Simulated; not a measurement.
**Computed properties of K**

K:
Space group Im-3m (No. 229); a = b = c = 5.2127 Å, α = β = γ = 90.00°

```json
[
 {"atom": "K", "site": "2a", "symmetry": "m-3m", "x": "0.0000", "y": "0.0000", "z": "0.0000"}
]
```
(The calculation used a cell of 1 atom; values per cell refer to that cell.)

Space group Im-3m (No. 229), bcc (W type); conventional cell a = 5.2127 Å, b = 5.2127 Å, c = 5.2127 Å, α = 90.00°, β = 90.00°, γ = 90.00°.

Method: DFT-PBEsol with PAW potentials. Geometry: relaxed at this level of theory. Other levels are named where they apply.

Cell and energy:

* **Volume per atom**: 70.82 Å³
* **Density**: 0.92 g/cm³

Electronic structure:

* **Electronic character**: metallic (no gap)
* **Density of states at the Fermi level**: 0.77 states/eV per atom (mean over ±0.08 eV)

Measured values beside these (the calculation is for a static lattice, so differences also hold thermal and zero-point effects unless the basis says static lattice):

```tsv
quantity	measured	PBEsol	basis and source
a (Å)	5.212	5.213	static lattice; 0 K; as given in Gábor I. Csonka, John P. Perdew, Adrienn Ruzsinszky et al., Physical Review B (2009), arXiv:0903.4037
```

The cell was relaxed with PBEsol under the symmetry of its start.

Potentials: the earlier of the program's two PAW sets. The files were generated under PBE; for other functionals the program regenerates the frozen cores, and for LDA and PBEsol the local potential too.
